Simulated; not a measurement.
# LiB+ (quartet): PBE, BLYP, r2SCAN, B97M-V, PBE0, B3LYP, wB97M-V, B2PLYP over vertical gaps between states, def2-QZVPP

How well do these functionals follow the top wave-function level for LiB+ (quartet) over vertical gaps between states?

Computed with an electronic-structure code, Gaussian basis. Level: def2-QZVPP, all electrons in the functionals, frozen cores in the correlation of double hybrids and RPA.

To be run: PBE, BLYP, r2SCAN, B97M-V, PBE0, B3LYP, wB97M-V, B2PLYP, at charge 1, quartet; charge 1, doublet.

### 1 What is computed

The geometry is a PBE0/def2-TZVP stationary point (not a proven minimum).

2 atoms, charge 1, spin multiplicity 4.

Atoms are counted from 1 here; the program's logs count them from 0.

No contacts short enough for the rule that draws bonds.

No dispersion term is added; B97M-V, wB97M-V hold VV10 nonlocal correlation. B3LYP takes the VWN-RPA correlation.

The geometry shown and the zero of energy belong to the point charge 1, quartet. The yardstick, UCCSD(T), and other wave-function levels (R restricted, U unrestricted, valence and pair active spaces) come from earlier runs.

### 2 PBE, charge 1, quartet

File in.yaml:

```yaml
crystal:
  periodic: [false, false, false]
  atoms:
    - {symbol: B, position_ang: [0.000000, 0.000000, 0.000000]}
    - {symbol: Li, position_ang: [0.000000, 0.000000, 2.602600]}
basis:
  gaussian: {orbitals: "def2-QZVPP.json"}
total_charge: 1
magnetization: {spin_polarized: true, initial_magnetization: 3}
hamiltonian: {xc: {name: PBE}}
output: {orbitals: {seedname: orbitals}}
```

The run is started by

```
> dft run in.yaml --threads 1 --pin off --events-out ev --progress --plain --max-ram 2393MiB
```

The log of the run:

```text
Functional definition: PBE
  name "PBE"
  cite "Perdew, Burke & Ernzerhof, Phys. Rev. Lett. 77, 3865 (1996) doi:10.1103/PhysRevLett.77.3865"
  parent pbe
  parameter kappa = 0.804
  parameter beta = 0.06672455060314922
  exchange = pbe_x(kappa = kappa, mu = beta*pi^2/3)
  correlation = pbe_c(beta = beta)
360 factors; their error is unknown
mean field evaluation 1: about -863.1877 eV, gradient 1.1e1 eV
mean field evaluation 2: about -863.7372 eV, gradient 8.0e0 eV
mean field evaluation 4: about -864.4773 eV, gradient 7.7e-2 eV
mean field evaluation 8: about -864.4616 eV, gradient 2.2e-4 eV
mean field evaluation 16: about -863.7636 eV, gradient 2.4e0 eV
mean field evaluation 32: about -863.8489 eV, gradient 5.7e-1 eV
mean field -864.46160205 eV, -31.7683779224 hartree, gradient 2.0e-5 eV, S^2 3.750006; 6 other end points of the search recorded, 0 dependent functions left out
reference -864.46165071 eV, -31.7683797105 hartree; 5, 2 occupied and 87, 90 virtual orbitals, 360 factors
Total energy: -864.46165071 eV, -31.7683797105 hartree
```

It took 4 s on 1 thread of Arm Neoverse V2, shared host.

From the report: ⟨S²⟩ of the determinant 3.750 (pure quartet: 3.75).

### 3 PBE, charge 1, doublet

Edit in.yaml of step 2 so:

```diff
@@ -8,3 +8,3 @@
 total_charge: 1
-magnetization: {spin_polarized: true, initial_magnetization: 3}
+magnetization: {spin_polarized: true, initial_magnetization: 1}
 hamiltonian: {xc: {name: PBE}}
```

The command is unchanged.

The log of the run:

```text
Functional definition: PBE
  name "PBE"
  cite "Perdew, Burke & Ernzerhof, Phys. Rev. Lett. 77, 3865 (1996) doi:10.1103/PhysRevLett.77.3865"
  parent pbe
  parameter kappa = 0.804
  parameter beta = 0.06672455060314922
  exchange = pbe_x(kappa = kappa, mu = beta*pi^2/3)
  correlation = pbe_c(beta = beta)
360 factors; their error is unknown
mean field evaluation 1: about -866.8989 eV, gradient 1.1e1 eV
mean field evaluation 2: about -867.5629 eV, gradient 7.3e0 eV
mean field evaluation 4: about -868.0962 eV, gradient 2.2e-1 eV
mean field evaluation 8: about -868.0810 eV, gradient 2.3e-3 eV
mean field evaluation 16: about -867.3907 eV, gradient 9.2e-2 eV
mean field evaluation 32: about -867.5636 eV, gradient 4.8e0 eV
mean field -868.08095381 eV, -31.9013866460 hartree, gradient 4.5e-6 eV, S^2 0.753471; 4 other end points of the search recorded, 0 dependent functions left out
reference -868.08099904 eV, -31.9013883082 hartree; 4, 3 occupied and 88, 89 virtual orbitals, 360 factors
Total energy: -868.08099904 eV, -31.9013883082 hartree
```

Wall time 2.6 s (1 thread of Arm Neoverse V2, shared host).

From the report: ⟨S²⟩ of the determinant 0.753 (pure doublet: 0.75).

From charge 1, quartet: -3.619 eV.

### 4 BLYP, charge 1, quartet

Edit in.yaml of step 3 so:

```diff
@@ -8,4 +8,3 @@
 total_charge: 1
-magnetization: {spin_polarized: true, initial_magnetization: 1}
-hamiltonian: {xc: {name: PBE}}
-output: {orbitals: {seedname: orbitals}}
+magnetization: {spin_polarized: true, initial_magnetization: 3}
+hamiltonian: {xc: {name: BLYP}}
```

The command is unchanged.

The log of the run:

```text
Functional definition: BLYP
  name "BLYP"
  cite "Becke, Phys. Rev. A 38, 3098 (1988) doi:10.1103/PhysRevA.38.3098"
  cite "Lee, Yang & Parr, Phys. Rev. B 37, 785 (1988) doi:10.1103/PhysRevB.37.785"
  parameter beta = 0.0042
  parameter a = 0.04918
  parameter b = 0.132
  parameter c = 0.2533
  parameter d = 0.349
  exchange = b88_x(beta = beta)
  correlation = lyp_c(a = a, b = b, c = c, d = d)
360 factors; their error is unknown
mean field evaluation 1: about -864.4334 eV, gradient 1.2e1 eV
mean field evaluation 2: about -864.7908 eV, gradient 9.4e0 eV
mean field evaluation 4: about -865.8388 eV, gradient 9.7e-2 eV
mean field evaluation 8: about -865.8228 eV, gradient 2.9e-4 eV
mean field evaluation 16: about -865.8253 eV, gradient 3.8e-2 eV
mean field evaluation 32: about -865.2018 eV, gradient 6.1e-1 eV
mean field -865.82278195 eV, -31.8184003610 hartree, gradient 2.2e-5 eV, S^2 3.750008; 7 other end points of the search recorded, 0 dependent functions left out
reference -865.82310263 eV, -31.8184121456 hartree; 5, 2 occupied and 87, 90 virtual orbitals, 360 factors
Total energy: -865.82310263 eV, -31.8184121456 hartree
```

Run time: 3.9 s. Hardware: 1 thread of Arm Neoverse V2, shared host.

From the report: ⟨S²⟩ of the determinant 3.750 (pure quartet: 3.75).

### 5 BLYP, charge 1, doublet

Edit in.yaml of step 4 so:

```diff
@@ -8,3 +8,3 @@
 total_charge: 1
-magnetization: {spin_polarized: true, initial_magnetization: 3}
+magnetization: {spin_polarized: true, initial_magnetization: 1}
 hamiltonian: {xc: {name: BLYP}}
```

Same command.

The log of the run:

```text
Functional definition: BLYP
  name "BLYP"
  cite "Becke, Phys. Rev. A 38, 3098 (1988) doi:10.1103/PhysRevA.38.3098"
  cite "Lee, Yang & Parr, Phys. Rev. B 37, 785 (1988) doi:10.1103/PhysRevB.37.785"
  parameter beta = 0.0042
  parameter a = 0.04918
  parameter b = 0.132
  parameter c = 0.2533
  parameter d = 0.349
  exchange = b88_x(beta = beta)
  correlation = lyp_c(a = a, b = b, c = c, d = d)
360 factors; their error is unknown
mean field evaluation 1: about -868.5248 eV, gradient 1.2e1 eV
mean field evaluation 2: about -869.0476 eV, gradient 8.7e0 eV
mean field evaluation 4: about -869.8270 eV, gradient 2.5e-1 eV
mean field evaluation 8: about -869.8119 eV, gradient 2.3e-3 eV
mean field evaluation 16: about -869.1340 eV, gradient 9.5e-2 eV
mean field evaluation 32: about -869.2603 eV, gradient 5.1e0 eV
mean field -869.81185998 eV, -31.9649962748 hartree, gradient 2.1e-6 eV, S^2 0.752853; 4 other end points of the search recorded, 0 dependent functions left out
reference -869.81213380 eV, -31.9650063373 hartree; 4, 3 occupied and 88, 89 virtual orbitals, 360 factors
Total energy: -869.81213380 eV, -31.9650063373 hartree
```

Wall time 3 s (1 thread of Arm Neoverse V2, shared host).

From the report: ⟨S²⟩ of the determinant 0.753 (pure doublet: 0.75).

From charge 1, quartet: -3.989 eV.

### 6 r2SCAN, charge 1, quartet

Edit in.yaml of step 5 so:

```diff
@@ -8,3 +8,3 @@
 total_charge: 1
-magnetization: {spin_polarized: true, initial_magnetization: 1}
-hamiltonian: {xc: {name: BLYP}}
+magnetization: {spin_polarized: true, initial_magnetization: 3}
+hamiltonian: {xc: {name: r2SCAN}}
```

Same command.

The log of the run:

```text
Functional definition: r2SCAN
  name "r2SCAN"
  cite "Furness, Kaplan, Ning, Perdew & Sun, J. Phys. Chem. Lett. 11, 8208 (2020) doi:10.1021/acs.jpclett.0c02405"
  cite "Furness, Kaplan, Ning, Perdew & Sun, J. Phys. Chem. Lett. 11, 9248 (2020) doi:10.1021/acs.jpclett.0c03077"
  parent r2scan
  parameter k0 = 0.174
  parameter k1 = 0.065
  parameter a1 = 4.9479
  exchange = r2scan_x(k0 = k0, k1 = k1, a1 = a1)
  correlation = r2scan_c
360 factors; their error is unknown
mean field evaluation 1: about -865.2920 eV, gradient 9.6e0 eV
mean field evaluation 2: about -866.0082 eV, gradient 4.4e0 eV
mean field evaluation 4: about -866.1593 eV, gradient 4.5e-2 eV
mean field evaluation 8: about -866.1431 eV, gradient 2.0e-3 eV
mean field evaluation 16: about -866.1428 eV, gradient 1.1e-1 eV
mean field evaluation 32: about -865.5256 eV, gradient 6.9e-1 eV
mean field -866.14305733 eV, -31.8301702641 hartree, gradient 3.3e-5 eV, S^2 3.750019; 6 other end points of the search recorded, 0 dependent functions left out
reference -866.14307434 eV, -31.8301708890 hartree; 5, 2 occupied and 87, 90 virtual orbitals, 360 factors
Total energy: -866.14307434 eV, -31.8301708890 hartree
```

Run time: 6.5 s. Hardware: 1 thread of Arm Neoverse V2, shared host.

From the report: ⟨S²⟩ of the determinant 3.750 (pure quartet: 3.75).

### 7 r2SCAN, charge 1, doublet

Edit in.yaml of step 6 so:

```diff
@@ -8,3 +8,3 @@
 total_charge: 1
-magnetization: {spin_polarized: true, initial_magnetization: 3}
+magnetization: {spin_polarized: true, initial_magnetization: 1}
 hamiltonian: {xc: {name: r2SCAN}}
```

Launched as before.

The log of the run:

```text
Functional definition: r2SCAN
  name "r2SCAN"
  cite "Furness, Kaplan, Ning, Perdew & Sun, J. Phys. Chem. Lett. 11, 8208 (2020) doi:10.1021/acs.jpclett.0c02405"
  cite "Furness, Kaplan, Ning, Perdew & Sun, J. Phys. Chem. Lett. 11, 9248 (2020) doi:10.1021/acs.jpclett.0c03077"
  parent r2scan
  parameter k0 = 0.174
  parameter k1 = 0.065
  parameter a1 = 4.9479
  exchange = r2scan_x(k0 = k0, k1 = k1, a1 = a1)
  correlation = r2scan_c
360 factors; their error is unknown
mean field evaluation 1: about -868.5549 eV, gradient 9.8e0 eV
mean field evaluation 2: about -869.2897 eV, gradient 4.1e0 eV
mean field evaluation 4: about -869.4113 eV, gradient 1.1e-1 eV
mean field evaluation 8: about -869.3966 eV, gradient 1.6e-2 eV
mean field evaluation 16: about -869.1827 eV, gradient 1.4e0 eV
mean field -869.39655847 eV, -31.9497342257 hartree, gradient 3.3e-5 eV, S^2 0.758439; 2 other end points of the search recorded, 0 dependent functions left out
reference -869.39657407 eV, -31.9497347988 hartree; 4, 3 occupied and 88, 89 virtual orbitals, 360 factors
Total energy: -869.39657407 eV, -31.9497347988 hartree
```

Wall time 3.1 s (1 thread of Arm Neoverse V2, shared host).

From the report: ⟨S²⟩ of the determinant 0.758 (pure doublet: 0.75).

From charge 1, quartet: -3.253 eV.

### 8 B97M-V, charge 1, quartet

Edit in.yaml of step 7 so:

```diff
@@ -8,3 +8,3 @@
 total_charge: 1
-magnetization: {spin_polarized: true, initial_magnetization: 1}
-hamiltonian: {xc: {name: r2SCAN}}
+magnetization: {spin_polarized: true, initial_magnetization: 3}
+hamiltonian: {xc: {name: B97M-V}}
```

Launched as before.

The log of the run:

```text
Functional definition: B97M-V
  name "B97M-V"
  cite "Mardirossian & Head-Gordon, J. Chem. Phys. 142, 074111 (2015) doi:10.1063/1.4907719"
  cite "Becke, J. Chem. Phys. 107, 8554 (1997) doi:10.1063/1.475007"
  cite "Vydrov & Van Voorhis, J. Chem. Phys. 133, 244103 (2010) doi:10.1063/1.3521275"
  # Of w^i u^j: cxij and so on, Table III.
  parameter cx00 = 1.000
  parameter cx01 = 1.308
  parameter cx02 = 1.901
  parameter cx10 = 0.416
  parameter cx11 = 3.070
  parameter css00 = 1.000
  parameter css02 = -1.855
  parameter css10 = -5.668
  parameter css32 = -20.497
  parameter css42 = -20.364
  parameter cos00 = 1.000
  parameter cos01 = 1.573
  parameter cos03 = -6.298
  parameter cos10 = 2.535
  parameter cos32 = -6.427
  parameter b = 6.0
  parameter c = 0.01
  gx(w, u) = cx00 + cx01*u + cx02*u^2 + (cx10 + cx11*u)*w
  gss(w, u) = css00 + css02*u^2 + css10*w + (css32*w^3 + css42*w^4)*u^2
  gos(w, u) = cos00 + cos01*u + cos03*u^3 + cos10*w + cos32*w^3*u^2
  exchange = spin_sum(e_x_unif_s*gx(b97_w, b97_u_x))
  correlation = spin_sum(e_c_pw_mod_same_spin*gss(b97_w, b97_u_same))
      + integral(e_c_pw_mod_opposite_spin*gos(b97_w_opposite, b97_u_opposite)) + vv10(b, c)
360 factors; their error is unknown
mean field evaluation 1: about -865.8419 eV, gradient 1.2e1 eV
mean field evaluation 2: about -866.6058 eV, gradient 7.6e0 eV
mean field evaluation 4: about -867.2595 eV, gradient 7.2e-2 eV
mean field evaluation 8: about -867.2441 eV, gradient 1.4e-3 eV
mean field evaluation 16: about -867.2440 eV, gradient 6.9e-2 eV
mean field evaluation 32: about -867.2440 eV, gradient 6.9e-2 eV
mean field -867.24409818 eV, -31.8706327688 hartree, gradient 1.3e-5 eV, S^2 3.750046; 7 other end points of the search recorded, 0 dependent functions left out
reference -867.24416334 eV, -31.8706351635 hartree; 5, 2 occupied and 87, 90 virtual orbitals, 360 factors
Total energy: -867.24416334 eV, -31.8706351635 hartree
```

Run time: 13 s. Hardware: 1 thread of Arm Neoverse V2, shared host.

From the report: ⟨S²⟩ of the determinant 3.750 (pure quartet: 3.75).

### 9 B97M-V, charge 1, doublet

Edit in.yaml of step 8 so:

```diff
@@ -8,3 +8,3 @@
 total_charge: 1
-magnetization: {spin_polarized: true, initial_magnetization: 3}
+magnetization: {spin_polarized: true, initial_magnetization: 1}
 hamiltonian: {xc: {name: B97M-V}}
```

Launched as before.

The log of the run:

```text
Functional definition: B97M-V
  name "B97M-V"
  cite "Mardirossian & Head-Gordon, J. Chem. Phys. 142, 074111 (2015) doi:10.1063/1.4907719"
  cite "Becke, J. Chem. Phys. 107, 8554 (1997) doi:10.1063/1.475007"
  cite "Vydrov & Van Voorhis, J. Chem. Phys. 133, 244103 (2010) doi:10.1063/1.3521275"
  # Of w^i u^j: cxij and so on, Table III.
  parameter cx00 = 1.000
  parameter cx01 = 1.308
  parameter cx02 = 1.901
  parameter cx10 = 0.416
  parameter cx11 = 3.070
  parameter css00 = 1.000
  parameter css02 = -1.855
  parameter css10 = -5.668
  parameter css32 = -20.497
  parameter css42 = -20.364
  parameter cos00 = 1.000
  parameter cos01 = 1.573
  parameter cos03 = -6.298
  parameter cos10 = 2.535
  parameter cos32 = -6.427
  parameter b = 6.0
  parameter c = 0.01
  gx(w, u) = cx00 + cx01*u + cx02*u^2 + (cx10 + cx11*u)*w
  gss(w, u) = css00 + css02*u^2 + css10*w + (css32*w^3 + css42*w^4)*u^2
  gos(w, u) = cos00 + cos01*u + cos03*u^3 + cos10*w + cos32*w^3*u^2
  exchange = spin_sum(e_x_unif_s*gx(b97_w, b97_u_x))
  correlation = spin_sum(e_c_pw_mod_same_spin*gss(b97_w, b97_u_same))
      + integral(e_c_pw_mod_opposite_spin*gos(b97_w_opposite, b97_u_opposite)) + vv10(b, c)
360 factors; their error is unknown
mean field evaluation 1: about -870.1201 eV, gradient 1.0e1 eV
mean field evaluation 2: about -870.7527 eV, gradient 5.5e0 eV
mean field evaluation 4: about -871.0324 eV, gradient 2.1e-1 eV
mean field evaluation 8: about -871.0172 eV, gradient 3.0e-3 eV
mean field evaluation 16: about -870.3610 eV, gradient 2.3e-1 eV
mean field evaluation 32: about -871.0090 eV, gradient 1.2e0 eV
mean field -871.01722026 eV, -32.0092924481 hartree, gradient 1.6e-5 eV, S^2 0.752084; 4 other end points of the search recorded, 0 dependent functions left out
reference -871.01728551 eV, -32.0092948456 hartree; 4, 3 occupied and 88, 89 virtual orbitals, 360 factors
Total energy: -871.01728551 eV, -32.0092948456 hartree
```

Wall time 8 s (1 thread of Arm Neoverse V2, shared host).

From the report: ⟨S²⟩ of the determinant 0.752 (pure doublet: 0.75).

From charge 1, quartet: -3.773 eV.

### 10 PBE0, charge 1, quartet

Edit in.yaml of step 9 so:

```diff
@@ -8,3 +8,4 @@
 total_charge: 1
-magnetization: {spin_polarized: true, initial_magnetization: 1}
-hamiltonian: {xc: {name: B97M-V}}
+magnetization: {spin_polarized: true, initial_magnetization: 3}
+hamiltonian: {xc: {name: PBE0}}
+output: {orbitals: {seedname: orbitals}}
```

Same command.

The log of the run:

```text
Functional definition: PBE0
  name "PBE0"
  cite "Adamo & Barone, J. Chem. Phys. 110, 6158 (1999) doi:10.1063/1.478522"
  cite "Perdew, Burke & Ernzerhof, Phys. Rev. Lett. 77, 3865 (1996) doi:10.1103/PhysRevLett.77.3865"
  parent pbe
  parameter a = 0.25
  parameter kappa = 0.804
  parameter beta = 0.06672455060314922
  exchange = (1 - a)*pbe_x(kappa = kappa, mu = beta*pi^2/3) + a*exact_x
  correlation = pbe_c(beta = beta)
360 factors; their error is unknown
mean field evaluation 1: about -864.1795 eV, gradient 8.5e0 eV
mean field evaluation 2: about -864.8141 eV, gradient 2.9e0 eV
mean field evaluation 4: about -864.8781 eV, gradient 2.9e-2 eV
mean field evaluation 8: about -864.8651 eV, gradient 1.6e-3 eV
mean field evaluation 16: about -864.5025 eV, gradient 2.3e0 eV
mean field -864.86513830 eV, -31.7832076058 hartree, gradient 3.2e-5 eV, S^2 3.750005; 1 other end points of the search recorded, 0 dependent functions left out
reference -864.86517376 eV, -31.7832089089 hartree; 5, 2 occupied and 87, 90 virtual orbitals, 360 factors
Total energy: -864.86517376 eV, -31.7832089089 hartree
```

Wall time 1.6 s (1 thread of Arm Neoverse V2, shared host).

From the report: ⟨S²⟩ of the determinant 3.750 (pure quartet: 3.75).

### 11 PBE0, charge 1, doublet

Edit in.yaml of step 10 so:

```diff
@@ -8,3 +8,3 @@
 total_charge: 1
-magnetization: {spin_polarized: true, initial_magnetization: 3}
+magnetization: {spin_polarized: true, initial_magnetization: 1}
 hamiltonian: {xc: {name: PBE0}}
```

Launched as before.

The log of the run:

```text
Functional definition: PBE0
  name "PBE0"
  cite "Adamo & Barone, J. Chem. Phys. 110, 6158 (1999) doi:10.1063/1.478522"
  cite "Perdew, Burke & Ernzerhof, Phys. Rev. Lett. 77, 3865 (1996) doi:10.1103/PhysRevLett.77.3865"
  parent pbe
  parameter a = 0.25
  parameter kappa = 0.804
  parameter beta = 0.06672455060314922
  exchange = (1 - a)*pbe_x(kappa = kappa, mu = beta*pi^2/3) + a*exact_x
  correlation = pbe_c(beta = beta)
360 factors; their error is unknown
mean field evaluation 1: about -867.7056 eV, gradient 9.1e0 eV
mean field evaluation 2: about -868.3785 eV, gradient 3.2e0 eV
mean field evaluation 4: about -868.4516 eV, gradient 8.7e-2 eV
mean field evaluation 8: about -868.4383 eV, gradient 1.3e-3 eV
mean field evaluation 16: about -868.3690 eV, gradient 1.3e0 eV
mean field -868.43828171 eV, -31.9145182041 hartree, gradient 3.1e-5 eV, S^2 0.754780; 1 other end points of the search recorded, 0 dependent functions left out
reference -868.43831388 eV, -31.9145193863 hartree; 4, 3 occupied and 88, 89 virtual orbitals, 360 factors
Total energy: -868.43831388 eV, -31.9145193863 hartree
```

Wall time 1.4 s (1 thread of Arm Neoverse V2, shared host).

From the report: ⟨S²⟩ of the determinant 0.755 (pure doublet: 0.75).

From charge 1, quartet: -3.573 eV.

### 12 B3LYP, charge 1, quartet

Edit in.yaml of step 11 so:

```diff
@@ -8,4 +8,3 @@
 total_charge: 1
-magnetization: {spin_polarized: true, initial_magnetization: 1}
-hamiltonian: {xc: {name: PBE0}}
-output: {orbitals: {seedname: orbitals}}
+magnetization: {spin_polarized: true, initial_magnetization: 3}
+hamiltonian: {xc: {name: B3LYP}}
```

Same command.

The log of the run:

```text
Functional definition: B3LYP
  name "B3LYP"
  cite "Stephens, Devlin, Chabalowski & Frisch, J. Phys. Chem. 98, 11623 (1994) doi:10.1021/j100096a001"
  cite "Becke, Phys. Rev. A 38, 3098 (1988) doi:10.1103/PhysRevA.38.3098"
  cite "Lee, Yang & Parr, Phys. Rev. B 37, 785 (1988) doi:10.1103/PhysRevB.37.785"
  cite "Vosko, Wilk & Nusair, Can. J. Phys. 58, 1200 (1980) doi:10.1139/p80-159"
  parameter a0 = 0.2
  parameter ax = 0.72
  parameter ac = 0.81
  exchange = (1 - a0 - ax)*slater_x + ax*b88_x + a0*exact_x
  correlation = (1 - ac)*vwn_rpa_c + ac*lyp_c
360 factors; their error is unknown
mean field evaluation 1: about -865.5324 eV, gradient 9.5e0 eV
mean field evaluation 2: about -866.2602 eV, gradient 4.1e0 eV
mean field evaluation 4: about -866.4060 eV, gradient 2.6e-2 eV
mean field evaluation 8: about -866.3923 eV, gradient 1.6e-3 eV
mean field evaluation 16: about -866.0238 eV, gradient 2.6e0 eV
mean field -866.39231423 eV, -31.8393302863 hartree, gradient 3.2e-5 eV, S^2 3.750007; 1 other end points of the search recorded, 0 dependent functions left out
reference -866.39255023 eV, -31.8393389589 hartree; 5, 2 occupied and 87, 90 virtual orbitals, 360 factors
Total energy: -866.39255023 eV, -31.8393389589 hartree
```

Wall time 1.8 s (1 thread of Arm Neoverse V2, shared host).

From the report: ⟨S²⟩ of the determinant 3.750 (pure quartet: 3.75).

### 13 B3LYP, charge 1, doublet

Edit in.yaml of step 12 so:

```diff
@@ -8,3 +8,3 @@
 total_charge: 1
-magnetization: {spin_polarized: true, initial_magnetization: 3}
+magnetization: {spin_polarized: true, initial_magnetization: 1}
 hamiltonian: {xc: {name: B3LYP}}
```

Same command.

The log of the run:

```text
Functional definition: B3LYP
  name "B3LYP"
  cite "Stephens, Devlin, Chabalowski & Frisch, J. Phys. Chem. 98, 11623 (1994) doi:10.1021/j100096a001"
  cite "Becke, Phys. Rev. A 38, 3098 (1988) doi:10.1103/PhysRevA.38.3098"
  cite "Lee, Yang & Parr, Phys. Rev. B 37, 785 (1988) doi:10.1103/PhysRevB.37.785"
  cite "Vosko, Wilk & Nusair, Can. J. Phys. 58, 1200 (1980) doi:10.1139/p80-159"
  parameter a0 = 0.2
  parameter ax = 0.72
  parameter ac = 0.81
  exchange = (1 - a0 - ax)*slater_x + ax*b88_x + a0*exact_x
  correlation = (1 - ac)*vwn_rpa_c + ac*lyp_c
360 factors; their error is unknown
mean field evaluation 1: about -869.4407 eV, gradient 1.0e1 eV
mean field evaluation 2: about -870.1784 eV, gradient 4.4e0 eV
mean field evaluation 4: about -870.3354 eV, gradient 8.2e-2 eV
mean field evaluation 8: about -870.3217 eV, gradient 1.2e-3 eV
mean field evaluation 16: about -870.2594 eV, gradient 1.2e0 eV
mean field -870.32165386 eV, -31.9837308543 hartree, gradient 2.7e-5 eV, S^2 0.753523; 1 other end points of the search recorded, 0 dependent functions left out
reference -870.32185484 eV, -31.9837382402 hartree; 4, 3 occupied and 88, 89 virtual orbitals, 360 factors
Total energy: -870.32185484 eV, -31.9837382402 hartree
```

It took 1.7 s on 1 thread of Arm Neoverse V2, shared host.

From the report: ⟨S²⟩ of the determinant 0.754 (pure doublet: 0.75).

From charge 1, quartet: -3.929 eV.

[end of part 1 of 2]
